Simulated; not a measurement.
# AlH₂ (quartet): one geometry, many settings, part 2 of 2

Gaussian basis; the settings change from run to run.

### 6 MP2 on ROHF/def2-mTZVP

File in.yaml:

```yaml
crystal:
  periodic: [false, false, false]
  atoms:
    - {symbol: Al, position_ang: [0.000000, 0.000000, -0.102095]}
    - {symbol: H, position_ang: [0.000000, 0.899579, 1.366496]}
    - {symbol: H, position_ang: [0.000000, -0.899579, 1.366496]}
basis:
  gaussian: {orbitals: def2-mTZVP, fitting: {mean_field: def2-universal-jkfit}}
magnetization: {spin_polarized: false, initial_magnetization: 3}
correlation: {method: mp2, electrons: all}
output: {forces: true}
```

The run is started by

```sh
dft run in.yaml --threads 1 --pin off --events-out ev --progress --plain --max-ram 2393MiB
```

Standard output:

```text
Functional definition: HF
  name "HF"
  cite "Fock, Z. Phys. 61, 126 (1930) doi:10.1007/BF01340294"
  parent pbe
  exchange = exact_x
  correlation = 0
164 factors; integrals over basis functions are off by at most 8.4e-1 eV
mean field evaluation 1: about -6608.9597 eV, gradient 6.7e0 eV
mean field evaluation 2: about -6609.6147 eV, gradient 1.9e0 eV
mean field evaluation 4: about -6609.6693 eV, gradient 2.7e-1 eV
mean field evaluation 8: about -6609.3322 eV, gradient 2.5e0 eV
mean field -6609.67177769 eV, -242.9009576337 hartree, gradient 3.6e-6 eV, S^2 3.750000; 2 other end points of the search recorded, 0 dependent functions left out
mean field evaluation 16: about -6609.2697 eV, gradient 5.7e0 eV
reference -6609.67177769 eV, -242.9009576337 hartree; 9, 6 occupied and 19, 22 virtual orbitals, 164 factors
second order -2.85137549 eV of doubles, -0.08722844 eV of singles
the calculation of the forces begins
Total energy: -6612.61038162 eV, -243.0089493363 hartree
Atom 0 at     0.000000     0.000000    -0.102095 Å, force     0.000000     0.000000     0.120710 eV/Å
Atom 1 at     0.000000     0.899579     1.366496 Å, force    -0.000000    -0.059912    -0.060355 eV/Å
Atom 2 at     0.000000    -0.899579     1.366496 Å, force    -0.000000     0.059912    -0.060355 eV/Å
Dipole moment:    -0.000000     0.000000    -0.059465 e Å
```

Run time: 0.18 s. Hardware: 1 thread of Arm Neoverse V1, shared host.

### 7 CCSD on ROHF/cc-pVTZ-DK

File in.yaml:

```yaml
crystal:
  periodic: [false, false, false]
  atoms:
    - {symbol: Al, position_ang: [0.000000, 0.000000, -0.102095]}
    - {symbol: H, position_ang: [0.000000, 0.899579, 1.366496]}
    - {symbol: H, position_ang: [0.000000, -0.899579, 1.366496]}
basis:
  gaussian: {orbitals: cc-pVTZ-DK}
magnetization: {spin_polarized: false, initial_magnetization: 3}
correlation: {method: ccsd, electrons: outside_noble_gas}
```

Same command.

Standard output:

```text
Functional definition: HF
  name "HF"
  cite "Fock, Z. Phys. 61, 126 (1930) doi:10.1007/BF01340294"
  parent pbe
  exchange = exact_x
  correlation = 0
367 factors; integrals over basis functions are off by at most 1.0e-3 eV
mean field evaluation 1: about -6621.0588 eV, gradient 6.5e0 eV
mean field evaluation 2: about -6621.0629 eV, gradient 6.5e0 eV
mean field evaluation 4: about -6621.8142 eV, gradient 8.3e-1 eV
mean field evaluation 8: about -6621.8346 eV, gradient 7.8e-4 eV
mean field evaluation 16: about -6621.8061 eV, gradient 8.2e-1 eV
mean field evaluation 32: about -6620.0193 eV, gradient 2.4e-1 eV
mean field -6621.83459298 eV, -243.3479328514 hartree, gradient 8.7e-7 eV, S^2 3.750000; 3 other end points of the search recorded, 0 dependent functions left out
mean field evaluation 64: about -6622.0166 eV, gradient 2.1e-4 eV
determinant -6621.83459298 eV, -243.3479328514 hartree, with singles and doubles -6624.04862807 eV, -243.4292971402 hartree
determinant -6620.01992385 eV, -243.2812449908 hartree, with singles and doubles -6622.12864599 eV, -243.3587391003 hartree
5 core orbitals not correlated: weight in the atoms' cores, before any rotation towards them, 1.000 or more for the frozen orbitals, at most 0.000 for the correlated occupied ones
reference -6621.83459298 eV, -243.3479328514 hartree; 4, 1 occupied and 53, 56 virtual orbitals, 367 factors
second order -1.58836067 eV of doubles, -0.10245134 eV of singles
cycle   1  -2.13795303 eV  change   -1.5e-1 eV  update   1.9e-2
cycle   2  -2.14984665 eV  change   -1.2e-2 eV  update   5.9e-3
cycle   3  -2.15280238 eV  change   -3.0e-3 eV  update   2.4e-3
cycle   4  -2.15423265 eV  change   -1.4e-3 eV  update   9.8e-4
cycle   5  -2.15430398 eV  change   -7.1e-5 eV  update   3.5e-4
cycle   6  -2.15430447 eV  change   -4.9e-7 eV  update   1.2e-4
cycle   7  -2.15430383 eV  change    6.4e-7 eV  update   3.5e-5
cycle   8  -2.15429593 eV  change    7.9e-6 eV  update   1.1e-5
cycle   9  -2.15429259 eV  change    3.3e-6 eV  update   3.5e-6
Total energy: -6623.98888557 eV, -243.4271016438 hartree
Relativity: scalar
```

Run time: 1.1 s. Hardware: 1 thread of Arm Neoverse V1, shared host.

From the report: correlation -2.1543 eV; T1 0.029; largest double amplitude 0.08.

### 8 BCCD(T) on UHF/cc-pVTZ

File in.yaml:

```yaml
crystal:
  periodic: [false, false, false]
  atoms:
    - {symbol: Al, position_ang: [0.000000, 0.000000, -0.102095]}
    - {symbol: H, position_ang: [0.000000, 0.899579, 1.366496]}
    - {symbol: H, position_ang: [0.000000, -0.899579, 1.366496]}
basis:
  gaussian: {orbitals: cc-pVTZ}
magnetization: {spin_polarized: true, initial_magnetization: 3}
correlation: {method: bccd_t, electrons: outside_noble_gas}
accuracy: high
output: {forces: true}
```

The command is unchanged.

Standard output:

```text
Functional definition: HF
  name "HF"
  cite "Fock, Z. Phys. 61, 126 (1930) doi:10.1007/BF01340294"
  parent pbe
  exchange = exact_x
  correlation = 0
978 factors; integrals over basis functions are off by at most 3.2e-9 eV
mean field evaluation 1: about -6609.4739 eV, gradient 5.9e0 eV
mean field evaluation 2: about -6609.4788 eV, gradient 5.9e0 eV
mean field evaluation 4: about -6610.1658 eV, gradient 7.9e-1 eV
mean field evaluation 8: about -6610.1860 eV, gradient 4.0e-3 eV
mean field evaluation 16: about -6610.0033 eV, gradient 2.6e0 eV
mean field evaluation 32: about -6608.3631 eV, gradient 2.8e0 eV
mean field -6610.18596833 eV, -242.9198537911 hartree, gradient 2.9e-8 eV, S^2 3.769839; 1 other end points of the search recorded, 0 dependent functions left out
determinant -6610.18596833 eV, -242.9198537911 hartree, with singles and doubles -6612.20981207 eV, -242.9942286768 hartree
determinant -6608.52055329 eV, -242.8586509172 hartree, with singles and doubles -6610.29039932 eV, -242.9236915594 hartree
5 core orbitals not correlated: weight in the atoms' cores, before any rotation towards them, 1.000 or more for the frozen orbitals, at most 0.000 for the correlated occupied ones
reference -6610.18596833 eV, -242.9198537911 hartree; 4, 1 occupied and 53, 56 virtual orbitals, 978 factors
second order -1.47036099 eV of doubles, -0.00000000 eV of singles
cycle   1  -1.96302792 eV  change   -1.5e-1 eV  update   2.1e-2
cycle   2  -1.96918196 eV  change   -6.2e-3 eV  update   6.5e-3
cycle   3  -1.97060260 eV  change   -1.4e-3 eV  update   2.7e-3
cycle   4  -1.97157930 eV  change   -9.8e-4 eV  update   1.0e-3
cycle   5  -1.97158271 eV  change   -3.4e-6 eV  update   3.2e-4
cycle   6  -1.97154032 eV  change    4.2e-5 eV  update   1.2e-4
cycle   7  -1.97155358 eV  change   -1.3e-5 eV  update   4.4e-5
cycle   8  -1.97155608 eV  change   -2.5e-6 eV  update   1.7e-5
cycle   9  -1.97155522 eV  change    8.6e-7 eV  update   5.5e-6
cycle  10  -1.97155457 eV  change    6.5e-7 eV  update   1.8e-6
cycle  11  -1.97155405 eV  change    5.1e-7 eV  update   7.4e-7
cycle  12  -1.97155399 eV  change    5.8e-8 eV  update   2.6e-7
cycle  13  -1.97155400 eV  change   -1.2e-9 eV  update   8.6e-8
cycle  14  -1.97155399 eV  change    8.5e-9 eV  update   3.4e-8
cycle  15  -1.97155399 eV  change   -1.4e-9 eV  update   2.1e-8
cycle  16  -1.97155407 eV  change   -8.2e-8 eV  update   7.4e-8
cycle  17  -1.97155411 eV  change   -4.2e-8 eV  update   2.7e-8
cycle  18  -1.97155413 eV  change   -1.2e-8 eV  update   9.9e-9
cycle  19  -1.97155413 eV  change   -1.4e-9 eV  update   3.3e-9
cycle  20  -1.97155413 eV  change  -1.5e-10 eV  update  9.7e-10
cycle  21  -1.97155413 eV  change   2.9e-12 eV  update  3.1e-10
perturbative correction -0.06998645 eV, -0.0025719544 hartree
the calculation of the forces begins
Total energy: -6612.22750890 eV, -242.9948790233 hartree
Atom 0 at     0.000000     0.000000    -0.102095 Å, force     0.000000    -0.000000     0.037369 eV/Å
Atom 1 at     0.000000     0.899579     1.366496 Å, force     0.000000    -0.245988    -0.018685 eV/Å
Atom 2 at     0.000000    -0.899579     1.366496 Å, force    -0.000000     0.245988    -0.018685 eV/Å
Dipole moment:    -0.000000     0.000000    -0.032994 e Å
```

Run time: 16 s. Hardware: 1 thread of Arm Neoverse V1, shared host; peak memory 0.57 GiB.

From the report: ⟨S²⟩ of the determinant 3.770 (pure quartet: 3.75); correlation -2.0415 eV; largest double amplitude 0.08.

### 9 FCI/STO-3G

File in.yaml:

```yaml
crystal:
  periodic: [false, false, false]
  atoms:
    - {symbol: Al, position_ang: [0.000000, 0.000000, -0.102095]}
    - {symbol: H, position_ang: [0.000000, 0.899579, 1.366496]}
    - {symbol: H, position_ang: [0.000000, -0.899579, 1.366496]}
basis:
  gaussian: {orbitals: STO-3G}
magnetization: {spin_polarized: false, initial_magnetization: 3}
correlation: {method: fci, electrons: outside_noble_gas}
```

Launched as before.

Standard output:

```text
Functional definition: HF
  name "HF"
  cite "Fock, Z. Phys. 61, 126 (1930) doi:10.1007/BF01340294"
  parent pbe
  exchange = exact_x
  correlation = 0
163 factors; integrals over basis functions are off by at most 3.1e-8 eV
mean field evaluation 1: about -6526.4659 eV, gradient 3.6e0 eV
mean field evaluation 2: about -6526.4855 eV, gradient 3.6e0 eV
mean field evaluation 4: about -6526.7433 eV, gradient 7.1e-1 eV
mean field evaluation 8: about -6526.7627 eV, gradient 1.4e-6 eV
mean field -6526.76269476 eV, -239.8541050336 hartree, gradient 5.8e-6 eV, S^2 3.750000; 0 other end points of the search recorded, 0 dependent functions left out
mean field evaluation 16: about -6526.9637 eV, gradient 2.2e-1 eV
5 core orbitals not correlated: weight in the atoms' cores, before any rotation towards them, 1.000 or more for the frozen orbitals, at most 0.000 for the correlated occupied ones
reference -6526.76269476 eV, -239.8541050336 hartree; 4, 1 occupied and 2, 5 virtual orbitals, 163 factors
state -6527.76693754 eV, -239.8910102753 hartree
Total energy: -6527.76693754 eV, -239.8910102753 hartree
```

Run time: 0.09 s. Hardware: 1 thread of Arm Neoverse V1, shared host.

From the report: 28 determinants, symmetry A2.

### 10 BCCD(T) on ROHF/pcseg-2

Changes to in.yaml since step 9:

```diff
@@ -7,4 +7,5 @@
 basis:
-  gaussian: {orbitals: STO-3G}
+  gaussian: {orbitals: pcseg-2}
 magnetization: {spin_polarized: false, initial_magnetization: 3}
-correlation: {method: fci, electrons: outside_noble_gas}
+correlation: {method: bccd_t, electrons: outside_noble_gas}
+scf: {omitted_lower_state_checks: [cluster_reference]}
```

The command is unchanged.

Standard output:

```text
Functional definition: HF
  name "HF"
  cite "Fock, Z. Phys. 61, 126 (1930) doi:10.1007/BF01340294"
  parent pbe
  exchange = exact_x
  correlation = 0
these checks for a lower state are left out or cut short: cluster_reference
370 factors; integrals over basis functions are off by at most 1.6e-3 eV
mean field evaluation 1: about -6608.9620 eV, gradient 6.9e0 eV
mean field evaluation 2: about -6608.9695 eV, gradient 6.9e0 eV
mean field evaluation 4: about -6609.7691 eV, gradient 7.9e-1 eV
mean field evaluation 8: about -6609.7844 eV, gradient 1.1e-3 eV
mean field evaluation 16: about -6609.7156 eV, gradient 8.5e-1 eV
mean field -6609.78443445 eV, -242.9050976934 hartree, gradient 2.9e-6 eV, S^2 3.750000; 2 other end points of the search recorded, 0 dependent functions left out
5 core orbitals not correlated: weight in the atoms' cores, before any rotation towards them, 1.000 or more for the frozen orbitals, at most 0.000 for the correlated occupied ones
reference -6609.78443445 eV, -242.9050976934 hartree; 4, 1 occupied and 53, 56 virtual orbitals, 370 factors
second order -1.49850005 eV of doubles, -0.09676736 eV of singles
cycle   1  -1.87580463 eV  change   -2.8e-1 eV  update   5.0e-2
cycle   2  -2.00296156 eV  change   -1.3e-1 eV  update   2.2e-2
cycle   3  -2.00909583 eV  change   -6.1e-3 eV  update   7.3e-3
cycle   4  -2.01110790 eV  change   -2.0e-3 eV  update   2.3e-3
cycle   5  -2.01030501 eV  change    8.0e-4 eV  update   7.7e-4
cycle   6  -2.01023476 eV  change    7.0e-5 eV  update   2.4e-4
cycle   7  -2.01028346 eV  change   -4.9e-5 eV  update   7.1e-5
cycle   8  -2.01026650 eV  change    1.7e-5 eV  update   2.4e-5
cycle   9  -2.01026548 eV  change    1.0e-6 eV  update   8.5e-6
cycle  10  -2.01026901 eV  change   -3.5e-6 eV  update   3.2e-6
perturbative correction -0.05526102 eV, -0.0020308049 hartree
Total energy: -6611.84996448 eV, -242.9810045218 hartree
Checks for a lower state left out: cluster_reference
```

Run time: 1.4 s. Hardware: 1 thread of Arm Neoverse V1, shared host.

From the report: correlation -2.0655 eV; largest double amplitude 0.07.

### 11 All runs side by side

```tsv
level	correlated	functions	energy (eV)	time
CISD/aug-cc-pVDZ	outside noble gas	45	-6611.7526	1.2 s
CCSD on ROHF/6-31G	outside noble gas	17	-6610.0430	0.24 s
MRCISD+Q(relaxed)(5,4)/def2-SVP (excited root 2 of an average)	outside noble gas	28	-6604.3616	0.63 s
CCSDT on ROHF/6-31G	all	17	-6610.1509	1.7 s
MP2 on ROHF/def2-mTZVP	all	28	-6612.6104	0.18 s
CCSD on ROHF/cc-pVTZ-DK	outside noble gas	62	-6623.9889	1.1 s
BCCD(T) on UHF/cc-pVTZ	outside noble gas	62	-6612.2275	16 s
FCI/STO-3G	outside noble gas	11	-6527.7669	0.09 s
BCCD(T) on ROHF/pcseg-2	outside noble gas	62	-6611.8500	1.4 s
```

### 12 Outcome

What follows sums up all 2 parts.

| quantity | value |
| --- | --- |
| runs | 9 |
| quickest | FCI/STO-3G, 0.09 s |
| slowest | BCCD(T) on UHF/cc-pVTZ, 16 s |

In words: Total energies in different bases, with other cores or another treatment of relativity can't be set against each other. BCCD(T) on UHF/cc-pVTZ took 172 times as long as FCI/STO-3G; the jobs differ in more than the method.
